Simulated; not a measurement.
# Al₂H (doublet): wave-function methods side by side at distance Al1–Al2 = 5.770 Å, cc-pVDZ

Aim: climb from Hartree-Fock through coupled cluster and multireference methods for Al₂H (doublet) at one geometry and basis, and see what each rung misses.

Program: an electronic-structure code, Gaussian basis. Level of theory: cc-pVDZ, core rule «outside noble gas», up to 10 orbitals frozen. These are calculated values, not measurements.

The runs, in order: UHF; CCSD(T) on ROHF; CCSD(T) on UHF; BCCD(T) on ROHF; CISD; CCSDT(Q) on ROHF; CCSDT(Q) on UHF; CCSDTQ on ROHF; CCSDTQ on UHF; CASSCF and MRCISD+Q, 3 electrons in 3 orbitals; CASSCF and NEVPT2, 3 electrons in 3 orbitals; CASSCF and MRCISD+Q, 7 electrons in 9 orbitals; CASSCF and NEVPT2, 7 electrons in 9 orbitals; Full CI.

## (1) The geometry

The geometry derives from a PBE0/def2-TZVP stationary point (not a proven minimum). One bond is set to the value named and the two fragments are kept rigid.

3 atoms, charge 0, spin multiplicity 2.

Atoms are counted from 1 here; the program's logs count them from 0.

Bond lengths: Al1–H3 1.619 Å.

In the tables R marks a restricted open-shell determinant and U an unrestricted one; 'pair' is the active space of 3 electrons in 3 orbitals; 'valence' is the active space of 7 electrons in 9 orbitals; energies count from the table's Hartree-Fock row.

## (2) UHF

in.yaml

```yaml
crystal:
  periodic: [false, false, false]
  atoms:
    - {symbol: Al, position_ang: [0.000000, 0.000000, 1.383590]}
    - {symbol: Al, position_ang: [0.000000, 0.000000, -4.386410]}
    - {symbol: H, position_ang: [0.000000, 0.000000, 3.002820]}
basis:
  gaussian: {orbitals: cc-pVDZ}
magnetization: {spin_polarized: true, initial_magnetization: 1}
hamiltonian: {xc: hf}
output: {orbitals: {seedname: orbitals}}
```

Run with:

```bash
dft run in.yaml --threads 1 --pin off --events-out ev --progress --plain --max-ram 2816MiB --backend cpu
```

Output:

```text
Functional definition: HF
  name "HF"
  cite "Fock, Z. Phys. 61, 126 (1930) doi:10.1007/BF01340294"
  parent pbe
  exchange = exact_x
  correlation = 0
406 factors; integrals over basis functions are off by at most 1.1e-3 eV
mean field evaluation 1: about -13175.0743 eV, gradient 7.3e0 eV
mean field evaluation 2: about -13175.0756 eV, gradient 7.2e0 eV
mean field evaluation 4: about -13178.7909 eV, gradient 3.7e0 eV
mean field evaluation 8: about -13179.2299 eV, gradient 9.6e-2 eV
mean field evaluation 16: about -13179.2376 eV, gradient 3.0e-1 eV
mean field evaluation 32: about -13179.2375 eV, gradient 1.5e-1 eV
mean field evaluation 64: about -13177.6852 eV, gradient 5.1e0 eV
mean field evaluation 96: about -13177.8482 eV, gradient 5.1e0 eV
mean field evaluation 128: about -13179.2316 eV, gradient 3.7e-2 eV
mean field evaluation 160: about -13179.2303 eV, gradient 4.5e-3 eV
mean field evaluation 192: about -13177.2461 eV, gradient 7.9e-1 eV
mean field evaluation 224: about -13175.0742 eV, gradient 7.3e0 eV
mean field -13179.24042208 eV, -484.3281523016 hartree, gradient 4.4e-6 eV, S^2 0.908628; 8 other end points of the search recorded, 0 dependent functions left out
reference -13179.24042208 eV, -484.3281523016 hartree; 14, 13 occupied and 27, 28 virtual orbitals, 406 factors
Total energy: -13179.24042208 eV, -484.3281523016 hartree
```

It took 1.6 s on 1 thread of AMD EPYC 7R13, shared host.

From the report: ⟨S²⟩ of the determinant 0.909 (pure doublet: 0.75).

## (3) CCSD(T) on ROHF

Changes to in.yaml since step 2:

```diff
@@ -8,4 +8,3 @@
   gaussian: {orbitals: cc-pVDZ}
-magnetization: {spin_polarized: true, initial_magnetization: 1}
-hamiltonian: {xc: hf}
-output: {orbitals: {seedname: orbitals}}
+magnetization: {spin_polarized: false, initial_magnetization: 1}
+correlation: {method: ccsd_t, electrons: outside_noble_gas}
```

The command is unchanged.

Output (excerpt; [...] marks lines left out):

```text
Functional definition: HF
  name "HF"
  cite "Fock, Z. Phys. 61, 126 (1930) doi:10.1007/BF01340294"
  parent pbe
[...]
406 factors; integrals over basis functions are off by at most 1.1e-3 eV
[...]
mean field -13179.13839764 eV, -484.3244029723 hartree, gradient 9.8e-7 eV, S^2 0.750000; 13 other end points of the search recorded, 0 dependent functions left out
[...]
determinant -13179.13839764 eV, -484.3244029723 hartree, with singles and doubles -13182.51280209 eV, -484.4484100486 hartree
determinant -13179.08697999 eV, -484.3225134088 hartree, with singles and doubles -13182.47642455 eV, -484.4470731987 hartree
determinant -13176.07875128 eV, -484.2119630424 hartree, with singles and doubles -13179.73528512 eV, -484.3463381829 hartree
determinant -13174.85627692 eV, -484.1670379385 hartree, with singles and doubles -13179.69351254 eV, -484.3448030688 hartree
determinant -13179.13839764 eV, -484.3244029723 hartree, with singles and doubles -13182.51238459 eV, -484.4483947058 hartree
determinant -13179.08697999 eV, -484.3225134088 hartree, with singles and doubles -13182.47637593 eV, -484.4470714120 hartree
10 core orbitals not correlated: weight in the atoms' cores, before any rotation towards them, 1.000 or more for the frozen orbitals, at most 0.000 for the correlated occupied ones
reference -13179.13839764 eV, -484.3244029723 hartree; 4, 3 occupied and 27, 28 virtual orbitals, 406 factors
second order -2.28239809 eV of doubles, -0.05184936 eV of singles
cycle   1  -3.37398770 eV  change   -7.5e-7 eV  update   2.4e-6
perturbative correction -0.04949438 eV, -0.0018188849 hartree
Total energy: -13182.56187972 eV, -484.4502136184 hartree
```

It took 4.5 s on 1 thread of AMD EPYC 7R13, shared host.

From the report: correlation -3.4235 eV; T1 0.020; largest double amplitude 0.10.

## (4) CCSD(T) on UHF

Changes to in.yaml since step 3:

```diff
@@ -8,3 +8,3 @@
   gaussian: {orbitals: cc-pVDZ}
-magnetization: {spin_polarized: false, initial_magnetization: 1}
+magnetization: {spin_polarized: true, initial_magnetization: 1}
 correlation: {method: ccsd_t, electrons: outside_noble_gas}
```

Launched as before.

Output (excerpt; [...] marks lines left out):

```text
Functional definition: HF
  name "HF"
  cite "Fock, Z. Phys. 61, 126 (1930) doi:10.1007/BF01340294"
  parent pbe
[...]
406 factors; integrals over basis functions are off by at most 1.1e-3 eV
[...]
mean field -13179.24042208 eV, -484.3281523016 hartree, gradient 4.3e-10 eV, S^2 0.908627; 28 other end points of the search recorded, 0 dependent functions left out
determinant -13179.24042208 eV, -484.3281523016 hartree, with singles and doubles -13182.50993917 eV, -484.4483048382 hartree
determinant -13179.23969813 eV, -484.3281256969 hartree, with singles and doubles -13182.51017975 eV, -484.4483136795 hartree
determinant -13179.17959097 eV, -484.3259167993 hartree, with singles and doubles -13182.48055833 eV, -484.4472251124 hartree
determinant -13178.06725218 eV, -484.2850391028 hartree, with singles and doubles -13180.69486822 eV, -484.3816022111 hartree
[...]
determinant -13177.25547317 eV, -484.2552067746 hartree, with singles and doubles -13180.26841985 eV, -484.3659305228 hartree
determinant -13179.24042208 eV, -484.3281523016 hartree, with singles and doubles -13182.51546258 eV, -484.4485078198 hartree
determinant -13179.23969813 eV, -484.3281256969 hartree, with singles and doubles -13182.51549533 eV, -484.4485090236 hartree
determinant -13179.17959097 eV, -484.3259167993 hartree, with singles and doubles -13182.48053433 eV, -484.4472242303 hartree
10 core orbitals not correlated: weight in the atoms' cores, before any rotation towards them, 1.000 or more for the frozen orbitals, at most 0.000 for the correlated occupied ones
reference -13179.23969813 eV, -484.3281256969 hartree; 4, 3 occupied and 27, 28 virtual orbitals, 406 factors
second order -2.15506993 eV of doubles, -0.00000000 eV of singles
cycle   1  -3.27579931 eV  change   -2.1e-6 eV  update   3.5e-6
perturbative correction -0.04669070 eV, -0.0017158517 hartree
Total energy: -13182.56218814 eV, -484.4502249527 hartree
```

Run time: 10 s. Hardware: 1 thread of AMD EPYC 7R13, shared host.

From the report: ⟨S²⟩ of the determinant 0.904 (pure doublet: 0.75); correlation -3.3225 eV; T1 0.062; largest double amplitude 0.08.

## (5) BCCD(T) on ROHF

Changes to in.yaml since step 4:

```diff
@@ -8,3 +8,3 @@
   gaussian: {orbitals: cc-pVDZ}
-magnetization: {spin_polarized: true, initial_magnetization: 1}
-correlation: {method: ccsd_t, electrons: outside_noble_gas}
+magnetization: {spin_polarized: false, initial_magnetization: 1}
+correlation: {method: bccd_t, electrons: outside_noble_gas}
```

Same command.

Output (excerpt; [...] marks lines left out):

```text
Functional definition: HF
  name "HF"
  cite "Fock, Z. Phys. 61, 126 (1930) doi:10.1007/BF01340294"
  parent pbe
[...]
406 factors; integrals over basis functions are off by at most 1.1e-3 eV
[...]
mean field -13179.13839764 eV, -484.3244029723 hartree, gradient 9.8e-7 eV, S^2 0.750000; 13 other end points of the search recorded, 0 dependent functions left out
[...]
determinant -13179.13839764 eV, -484.3244029723 hartree, with singles and doubles -13182.51280209 eV, -484.4484100486 hartree
determinant -13179.08697999 eV, -484.3225134088 hartree, with singles and doubles -13182.47642455 eV, -484.4470731987 hartree
determinant -13176.07875128 eV, -484.2119630424 hartree, with singles and doubles -13179.73528512 eV, -484.3463381829 hartree
determinant -13174.85627692 eV, -484.1670379385 hartree, with singles and doubles -13179.69351254 eV, -484.3448030688 hartree
determinant -13179.13839764 eV, -484.3244029723 hartree, with singles and doubles -13182.51238459 eV, -484.4483947058 hartree
determinant -13179.08697999 eV, -484.3225134088 hartree, with singles and doubles -13182.47637593 eV, -484.4470714120 hartree
10 core orbitals not correlated: weight in the atoms' cores, before any rotation towards them, 1.000 or more for the frozen orbitals, at most 0.000 for the correlated occupied ones
reference -13179.13839764 eV, -484.3244029723 hartree; 4, 3 occupied and 27, 28 virtual orbitals, 406 factors
second order -2.28239809 eV of doubles, -0.05184936 eV of singles
cycle   1  -3.37665368 eV  change   -2.7e-3 eV  update   2.3e-3
[...]
cycle   6  -3.37498634 eV  change    1.7e-6 eV  update   6.5e-6
perturbative correction -0.04857531 eV, -0.0017851097 hartree
Total energy: -13182.56195929 eV, -484.4502165425 hartree
```

Wall time 3.2 s (1 thread of AMD EPYC 7R13, shared host).

From the report: correlation -3.4236 eV; largest double amplitude 0.10.

## (6) CISD

Changes to in.yaml since step 5:

```diff
@@ -9,2 +9,2 @@
 magnetization: {spin_polarized: false, initial_magnetization: 1}
-correlation: {method: bccd_t, electrons: outside_noble_gas}
+correlation: {active_space: {ras: {orbitals: [3, 1, 27], electrons: 7, max_holes: 2, max_particles: 2}, fixed_orbitals: true}}
```

Same command.

Output:

```text
Functional definition: HF
  name "HF"
  cite "Fock, Z. Phys. 61, 126 (1930) doi:10.1007/BF01340294"
  parent pbe
  exchange = exact_x
  correlation = 0
406 factors; integrals over basis functions are off by at most 1.1e-3 eV
mean field evaluation 1: about -13175.1581 eV, gradient 9.3e0 eV
mean field evaluation 2: about -13175.1593 eV, gradient 9.3e0 eV
mean field evaluation 4: about -13178.9643 eV, gradient 4.1e0 eV
mean field evaluation 8: about -13179.1384 eV, gradient 4.4e-4 eV
mean field evaluation 16: about -13179.1364 eV, gradient 3.0e-1 eV
mean field evaluation 32: about -13179.0870 eV, gradient 1.4e-2 eV
mean field evaluation 64: about -13179.1382 eV, gradient 5.4e-2 eV
mean field evaluation 96: about -13179.1323 eV, gradient 7.1e-1 eV
mean field -13179.13839764 eV, -484.3244029723 hartree, gradient 9.8e-7 eV, S^2 0.750000; 11 other end points of the search recorded, 0 dependent functions left out
reference -13179.13839764 eV, -484.3244029723 hartree; 14, 13 occupied and 27, 28 virtual orbitals, 406 factors
state -13182.24642166 eV, -484.4386207486 hartree
Total energy: -13182.24642166 eV, -484.4386207486 hartree
```

It took 1.1 s on 1 thread of AMD EPYC 7R13, shared host.

From the report: 5,302 determinants.

## (7) CCSDT(Q) on ROHF

Changes to in.yaml since step 6:

```diff
@@ -9,2 +9,2 @@
 magnetization: {spin_polarized: false, initial_magnetization: 1}
-correlation: {active_space: {ras: {orbitals: [3, 1, 27], electrons: 7, max_holes: 2, max_particles: 2}, fixed_orbitals: true}}
+correlation: {method: ccsdt_q, electrons: outside_noble_gas}
```

Launched as before.

Output (excerpt; [...] marks lines left out):

```text
Functional definition: HF
  name "HF"
  cite "Fock, Z. Phys. 61, 126 (1930) doi:10.1007/BF01340294"
  parent pbe
[...]
722 factors; integrals over basis functions are off by at most 2.0e-7 eV
[...]
mean field -13179.13842735 eV, -484.3244040644 hartree, gradient 1.3e-6 eV, S^2 0.750000; 13 other end points of the search recorded, 0 dependent functions left out
[...]
determinant -13179.13842735 eV, -484.3244040644 hartree, with singles and doubles -13182.51285226 eV, -484.4484118925 hartree
determinant -13179.08700912 eV, -484.3225144793 hartree, with singles and doubles -13182.47647496 eV, -484.4470750511 hartree
determinant -13176.07875705 eV, -484.2119632546 hartree, with singles and doubles -13179.73521250 eV, -484.3463355141 hartree
determinant -13174.85627540 eV, -484.1670378826 hartree, with singles and doubles -13179.69353287 eV, -484.3448038159 hartree
determinant -13179.13842735 eV, -484.3244040644 hartree, with singles and doubles -13182.51243351 eV, -484.4483965035 hartree
determinant -13179.08700912 eV, -484.3225144793 hartree, with singles and doubles -13182.47642431 eV, -484.4470731899 hartree
10 core orbitals not correlated: weight in the atoms' cores, before any rotation towards them, 1.000 or more for the frozen orbitals, at most 0.000 for the correlated occupied ones
reference -13179.13842735 eV, -484.3244040644 hartree; 4, 3 occupied and 27, 28 virtual orbitals, 722 factors
second order -2.28244546 eV of doubles, -0.05184933 eV of singles
cycle   1  -3.00548578 eV  change   -6.7e-1 eV  update   9.2e-2
[...]
cycle  23  -3.44365194 eV  change    3.5e-8 eV  update   7.5e-7
perturbative correction -0.00095255 eV, -0.0000350056 hartree
Total energy: -13182.58303184 eV, -484.4509909445 hartree
```

Run time: 8 s. Hardware: 1 thread of AMD EPYC 7R13, shared host.

From the report: correlation -3.4446 eV; T1 0.020; largest double amplitude 0.11.

## (8) CCSDT(Q) on UHF

Changes to in.yaml since step 7:

```diff
@@ -8,3 +8,3 @@
   gaussian: {orbitals: cc-pVDZ}
-magnetization: {spin_polarized: false, initial_magnetization: 1}
+magnetization: {spin_polarized: true, initial_magnetization: 1}
 correlation: {method: ccsdt_q, electrons: outside_noble_gas}
```

Same command.

Output (excerpt; [...] marks lines left out):

```text
Functional definition: HF
  name "HF"
  cite "Fock, Z. Phys. 61, 126 (1930) doi:10.1007/BF01340294"
  parent pbe
[...]
722 factors; integrals over basis functions are off by at most 2.0e-7 eV
[...]
mean field -13179.24045332 eV, -484.3281534495 hartree, gradient 1.6e-9 eV, S^2 0.908634; 28 other end points of the search recorded, 0 dependent functions left out
determinant -13179.24045332 eV, -484.3281534495 hartree, with singles and doubles -13182.51000199 eV, -484.4483071469 hartree
determinant -13179.23972942 eV, -484.3281268465 hartree, with singles and doubles -13182.51024184 eV, -484.4483159613 hartree
determinant -13179.17962059 eV, -484.3259178877 hartree, with singles and doubles -13182.48060826 eV, -484.4472269474 hartree
determinant -13178.06727712 eV, -484.2850400193 hartree, with singles and doubles -13180.69489537 eV, -484.3816032091 hartree
[...]
determinant -13179.24045332 eV, -484.3281534495 hartree, with singles and doubles -13182.51551140 eV, -484.4485096141 hartree
determinant -13179.23972942 eV, -484.3281268465 hartree, with singles and doubles -13182.51554445 eV, -484.4485108286 hartree
determinant -13179.17962059 eV, -484.3259178877 hartree, with singles and doubles -13182.48058255 eV, -484.4472260025 hartree
10 core orbitals not correlated: weight in the atoms' cores, before any rotation towards them, 1.000 or more for the frozen orbitals, at most 0.000 for the correlated occupied ones
reference -13179.23972942 eV, -484.3281268465 hartree; 4, 3 occupied and 27, 28 virtual orbitals, 722 factors
second order -2.15510903 eV of doubles, -0.00000000 eV of singles
cycle   1  -2.79582525 eV  change   -6.4e-1 eV  update   9.5e-2
[...]
cycle  35  -3.34224540 eV  change   -4.0e-8 eV  update   8.2e-7
perturbative correction -0.00097116 eV, -0.0000356894 hartree
Total energy: -13182.58294598 eV, -484.4509877891 hartree
```

It took 21 s on 1 thread of AMD EPYC 7R13, shared host.

From the report: ⟨S²⟩ of the determinant 0.904 (pure doublet: 0.75); correlation -3.3432 eV; T1 0.063; largest double amplitude 0.09.

## (9) CCSDTQ on ROHF

Changes to in.yaml since step 8:

```diff
@@ -8,3 +8,3 @@
   gaussian: {orbitals: cc-pVDZ}
-magnetization: {spin_polarized: true, initial_magnetization: 1}
-correlation: {method: ccsdt_q, electrons: outside_noble_gas}
+magnetization: {spin_polarized: false, initial_magnetization: 1}
+correlation: {method: ccsdtq, electrons: outside_noble_gas}
```

Run with:

```bash
dft run in.yaml --threads 2 --pin off --events-out ev --progress --plain --max-ram 16896MiB --backend cuda --devices 0, --max-vram 18GiB
```

Output (excerpt; [...] marks lines left out):

```text
Functional definition: HF
  name "HF"
  cite "Fock, Z. Phys. 61, 126 (1930) doi:10.1007/BF01340294"
  parent pbe
[...]
722 factors; integrals over basis functions are off by at most 2.0e-7 eV
[...]
mean field -13179.13842735 eV, -484.3244040644 hartree, gradient 1.3e-6 eV, S^2 0.750000; 13 other end points of the search recorded, 0 dependent functions left out
[...]
determinant -13179.13842735 eV, -484.3244040644 hartree, with singles and doubles -13182.51285049 eV, -484.4484118274 hartree
determinant -13179.08700912 eV, -484.3225144793 hartree, with singles and doubles -13182.47647343 eV, -484.4470749950 hartree
determinant -13176.07875705 eV, -484.2119632546 hartree, with singles and doubles -13179.73521387 eV, -484.3463355645 hartree
determinant -13174.85627540 eV, -484.1670378826 hartree, with singles and doubles -13179.69352721 eV, -484.3448036080 hartree
determinant -13179.13842735 eV, -484.3244040644 hartree, with singles and doubles -13182.51243187 eV, -484.4483964434 hartree
determinant -13179.08700912 eV, -484.3225144793 hartree, with singles and doubles -13182.47642289 eV, -484.4470731378 hartree
10 core orbitals not correlated: weight in the atoms' cores, before any rotation towards them, 1.000 or more for the frozen orbitals, at most 0.000 for the correlated occupied ones
reference -13179.13842735 eV, -484.3244040644 hartree; 4, 3 occupied and 27, 28 virtual orbitals, 722 factors
second order -2.28244546 eV of doubles, -0.05184933 eV of singles
cycle   1  -3.00548704 eV  change   -6.7e-1 eV  update   9.2e-2
[...]
cycle  27  -3.44490465 eV  change    7.6e-9 eV  update   7.4e-7
Total energy: -13182.58333200 eV, -484.4510019752 hartree
```

Run time: 14 s. Hardware: 1 × H100 (card shared with other runs) with 2 threads of AMD EPYC 7R13, shared host; peak host memory 0.86 GiB.

From the report: correlation -3.4449 eV; T1 0.020; largest double amplitude 0.11.

## (10) CCSDTQ on UHF

Changes to in.yaml since step 9:

```diff
@@ -8,3 +8,3 @@
   gaussian: {orbitals: cc-pVDZ}
-magnetization: {spin_polarized: false, initial_magnetization: 1}
+magnetization: {spin_polarized: true, initial_magnetization: 1}
 correlation: {method: ccsdtq, electrons: outside_noble_gas}
```

The command is unchanged.

Output (excerpt; [...] marks lines left out):

```text
Functional definition: HF
  name "HF"
  cite "Fock, Z. Phys. 61, 126 (1930) doi:10.1007/BF01340294"
  parent pbe
[...]
722 factors; integrals over basis functions are off by at most 2.0e-7 eV
[...]
mean field -13179.24045332 eV, -484.3281534495 hartree, gradient 2.2e-9 eV, S^2 0.908634; 28 other end points of the search recorded, 0 dependent functions left out
determinant -13179.24045332 eV, -484.3281534495 hartree, with singles and doubles -13182.50999982 eV, -484.4483070671 hartree
determinant -13179.23972942 eV, -484.3281268465 hartree, with singles and doubles -13182.51024069 eV, -484.4483159190 hartree
determinant -13179.17962059 eV, -484.3259178877 hartree, with singles and doubles -13182.48060688 eV, -484.4472268966 hartree
determinant -13178.06727712 eV, -484.2850400193 hartree, with singles and doubles -13180.69489476 eV, -484.3816031865 hartree
[...]
determinant -13177.25551153 eV, -484.2552081841 hartree, with singles and doubles -13180.26846324 eV, -484.3659321173 hartree
determinant -13179.24045332 eV, -484.3281534495 hartree, with singles and doubles -13182.51550943 eV, -484.4485095415 hartree
determinant -13179.23972942 eV, -484.3281268465 hartree, with singles and doubles -13182.51554213 eV, -484.4485107435 hartree
determinant -13179.17962059 eV, -484.3259178877 hartree, with singles and doubles -13182.48058110 eV, -484.4472259493 hartree
10 core orbitals not correlated: weight in the atoms' cores, before any rotation towards them, 1.000 or more for the frozen orbitals, at most 0.000 for the correlated occupied ones
reference -13179.23972942 eV, -484.3281268465 hartree; 4, 3 occupied and 27, 28 virtual orbitals, 722 factors
second order -2.15510902 eV of doubles, -0.00000000 eV of singles
cycle   1  -2.79582661 eV  change   -6.4e-1 eV  update   9.5e-2
[...]
cycle  55  -3.34352673 eV  change  -1.4e-10 eV  update   6.1e-7
Total energy: -13182.58325615 eV, -484.4509991875 hartree
```

Wall time 44 s (1 × H100 (card shared with other runs) with 2 threads of AMD EPYC 7R13, shared host); peak host memory 0.9 GiB.

From the report: ⟨S²⟩ of the determinant 0.904 (pure doublet: 0.75); correlation -3.3435 eV; T1 0.063; largest double amplitude 0.09.

(Part 1 of 2 ends here.)
